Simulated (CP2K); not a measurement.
# C3H4 (propyne) at revPBE-D3(BJ)/TZV2P-MOLOPT-PBE-GTH (core potential)

Aim: a single-point energy of C3H4 (propyne). 

The calculation is run with CP2K 2026.2.

1 further run of the same task is left out (set aside as unsound or not needed).

**The experiment to reproduce.**

From NIST CCCBDB, for the gas: dipole moment 0.78 D.

The runs below are set against these values where they give the same quantity.

**1. The structure to begin with**

C3H4: 7 atoms, total charge 0, spin state singlet. SMILES: `C#CC`. Geometry: relaxed at PBE0-D4/def2-TZVP.

Bond lengths: C1–C2 1.200 Å, C2–C3 1.449 Å, C1–H4 1.064 Å, C3–H5 1.093 Å, C3–H6 1.093 Å, C3–H7 1.093 Å. Angles: C1–C2–C3 180.0°, C2–C1–H4 180.0°, C2–C3–H5 110.9°, C2–C3–H6 110.9°, C2–C3–H7 110.9°, H5–C3–H6 108.0°, H5–C3–H7 108.0°, H6–C3–H7 108.0°.

**2. A single-point energy at revPBE-D3(BJ)/TZV2P-MOLOPT-PBE-GTH (core potential)**

Input file qs.inp:

```
&FORCE_EVAL
 METHOD QS
 &DFT
  BASIS_SET_FILE_NAME BASIS_MOLOPT_UZH
  POTENTIAL_FILE_NAME POTENTIAL_UZH
  CHARGE 0
  MULTIPLICITY 1
  &QS
   METHOD GPW
   EPS_DEFAULT 1.0E-10
  &END QS
  &MGRID
   CUTOFF 400
   REL_CUTOFF 50
   NGRIDS 4
  &END MGRID
  &POISSON
   PERIODIC NONE
   POISSON_SOLVER MULTIPOLE
  &END POISSON
  &SCF
   SCF_GUESS ATOMIC
   EPS_SCF 1.0E-06
   MAX_SCF 150
   ADDED_MOS 5
   &DIAGONALIZATION
    ALGORITHM STANDARD
   &END DIAGONALIZATION
   &MIXING
    METHOD DIRECT_P_MIXING
    ALPHA 0.4
   &END MIXING
  &END SCF
  &XC
   &XC_FUNCTIONAL
    &PBE
     PARAMETRIZATION REVPBE
    &END PBE
   &END XC_FUNCTIONAL
   &VDW_POTENTIAL
    POTENTIAL_TYPE PAIR_POTENTIAL
    &PAIR_POTENTIAL
     TYPE DFTD3(BJ)
     PARAMETER_FILE_NAME dftd3.dat
     REFERENCE_FUNCTIONAL revPBE
     R_CUTOFF 15
    &END PAIR_POTENTIAL
   &END VDW_POTENTIAL
  &END XC
  &PRINT
   &MOMENTS
    PERIODIC F
    REFERENCE COM
    MAX_MOMENT 1
   &END MOMENTS
   &MO ON
    ENERGIES T
    OCCUPATION_NUMBERS T
    NDIGITS 6
    &EACH
     QS_SCF 0
    &END EACH
    ADD_LAST NUMERIC
   &END MO
   &HIRSHFELD OFF
   &END HIRSHFELD
  &END PRINT
 &END DFT
 &SUBSYS
  &CELL
   ABC [angstrom] 10.7 9.2 9.6
   PERIODIC NONE
  &END CELL
  &COORD
   C     -1.347190    -0.669570    -0.791960
   C     -0.396330    -0.196990    -0.233110
   C      0.752130     0.373790     0.442180
   H     -2.190260    -1.088470    -1.287720
   H      1.261230     1.096880    -0.199350
   H      0.449670     0.887820     1.357540
   H      1.470770    -0.403460     0.712420
  &END COORD
  &TOPOLOGY
   &CENTER_COORDINATES
   &END CENTER_COORDINATES
  &END TOPOLOGY
  &KIND C
   BASIS_SET TZV2P-MOLOPT-PBE-GTH-q4
   POTENTIAL GTH-PBE-q4
  &END KIND
  &KIND H
   BASIS_SET TZV2P-MOLOPT-PBE-GTH-q1
   POTENTIAL GTH-PBE-q1
  &END KIND
 &END SUBSYS
&END FORCE_EVAL
&GLOBAL
 PROJECT qs
 RUN_TYPE ENERGY
 PRINT_LEVEL MEDIUM
&END GLOBAL
```

Started as:

```bash
$ OMP_NUM_THREADS=1 cp2k.psmp -i qs.inp > qs.out 2>&1
```

Log:

```text
CP2K| version string:                                       CP2K version 2026.2
[...]
 GLOBAL| Method name                                                        CP2K
[...]
 GLOBAL| Run type                                                         ENERGY
[...]
 DFT| Spin restricted Kohn-Sham (RKS) calculation                            RKS
 DFT| Multiplicity                                                             1
[...]
 DFT| Charge                                                                   0
[...]
 FUNCTIONAL| PBE:
[...]
 QS| Method:                                                                 GPW
[...]
 QS| Density cutoff [a.u.]:                                                200.0
[...]
 QS| Relative density cutoff [a.u.]:                                        25.0
[...]
                             - Atoms:                                          7
[...]
                             - Spherical basis functions:                    143
[...]
 Number of electrons:                                                         16
[...]
     1 P_Mix/Diag. 0.40E+00    0.9     0.71354799       -18.8585214077 -1.89E+01
[...]
    14 DIIS/Diag.  0.64E-06    1.0     0.00000050       -19.4154952129 -7.60E-12
  *** SCF run converged in    14 steps ***
[...]
  Overlap energy of the core charge distribution:               0.00001699501458
  Self energy of the core charge distribution:                -45.62036263995812
  Core Hamiltonian energy:                                     14.46179926961810
  Hartree energy:                                              18.38139900971572
  Exchange-correlation energy:                                 -6.62938094720938
  Dispersion energy:                                           -0.00896690012524
  Total energy:                                               -19.41549521294435
[...]
                     Mulliken Population Analysis
 #  Atom  Element  Kind  Atomic population                           Net charge
       1     C        1          4.198921                             -0.198921
       2     C        1          3.893404                              0.106596
       3     C        1          3.948347                              0.051653
       4     H        2          0.948190                              0.051810
       5     H        2          1.003732                             -0.003732
       6     H        2          1.003681                             -0.003681
       7     H        2          1.003724                             -0.003724
 # Total charge                             16.000000                 -0.000000
[...]
  Dipole moment [Debye]
    X=  0.6959341E+00 Y=  0.3479839E+00 Z=  0.4116631E+00  Total=      0.8802747
 ENERGY| Total FORCE_EVAL ( QS ) energy [hartree]            -19.415495212944347
[...]
```

Wall time 15 s (1 thread of Arm Neoverse V2, shared host); peak memory 0.81 GiB.

**3. Outcome**

At revPBE-D3(BJ)/TZV2P-MOLOPT-PBE-GTH (core potential):

```
         quantity          value
     total energy   -19.41550 Eh
    dipole moment         0.88 D
      HOMO energy       -6.42 eV
      LUMO energy        0.40 eV
    HOMO–LUMO gap        6.83 eV
dispersion energy  -23.54 kJ/mol
```

In words: The measured dipole moment is 0.78 D (NIST CCCBDB); the computed value is 0.10 D (13 %) too high.
